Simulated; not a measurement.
TiPbO3 (cubic perovskite, space group No. 221) is relaxed with HSE06 in a plane-wave PAW code. What lattice parameters of the conventional cell result?

a = 3.923 Å.

Is it a metal or does it have a gap at this level?

A gap of 2.72 eV.

Measured, for comparison: a (Å) 3.930 [extrapolated to 0 K from the high-temperature cubic phase, as the crystal is tetragonal when cold; as given in D. I. Bilc, R. Orlando, R. Shaltaf et al., Physical Review B (2008), arXiv:0805.0753] against 3.923. The calculation is for a static lattice.

Space group Pm-3m (cubic perovskite). This is a known high-temperature phase of the composition, computed here at zero pressure and temperature. Symmetry was held in the HSE06 relaxation; its stability against distortions is not shown here. No spin polarisation was allowed. The hybrid was solved on a coarse mesh, the path and, where they were found, the r²SCAN edge points; its band edges are the extreme levels among these. Scalar-relativistic: spin–orbit coupling is off unless named, which matters more the heavier the elements.

Potentials: the earlier of the program's two PAW sets. The files were generated under PBE; for other functionals the program regenerates the frozen cores, and for LDA and PBEsol the local potential too.
